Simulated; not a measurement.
According to r²SCAN in a plane-wave PAW code, AlNi in the CsCl type structure (Pm-3m) relaxes to a = 2.864 Å. Against the elements it lies at -0.68 eV/atom, with no fitted shifts.

Electronic character: metallic (no gap). The magnetic state found is non-magnetic (starting moments vanished).

The bulk modulus is 1770 kbar. The relaxed-ion elastic constants in GPa are C11 = 232, C12 = 149, C44 = 134. The elastic constants imply a Debye temperature near 544 K. Bader charges are Ni -1.87, Al +1.87 e.

Measured, for comparison: a (Å) 2.882 [static lattice; 0 K; as given in H. Levämäki, M. P. J. Punkkinen, K. Kokko et al., Physical Review B (2014), arXiv:1402.3671] against 2.864; B₀ (GPa) 156 [room temperature; as given in arXiv:1910.09660] against 177; ΔH_f (eV/atom) -0.64 [room temperature; 298 K; as given in Amanda Wang, Ryan Kingsbury, Matthew McDermott et al., Scientific Reports (2021), doi:10.1038/s41598-021-94550-5] against -0.68. The calculation is for a static lattice.

Symmetry was held in the r²SCAN relaxation. The workflow began spin-polarised and lost its moments. As this level gives no gap, shear constants depend on the k-mesh and smearing (Fermi–Dirac, 0.1 eV here). The elemental references are ferromagnetic fcc Ni and fcc Al, computed at the same level.

Potentials: the earlier of the program's two PAW sets. The files were generated under PBE; for other functionals the program regenerates the frozen cores, and for LDA and PBEsol the local potential too.
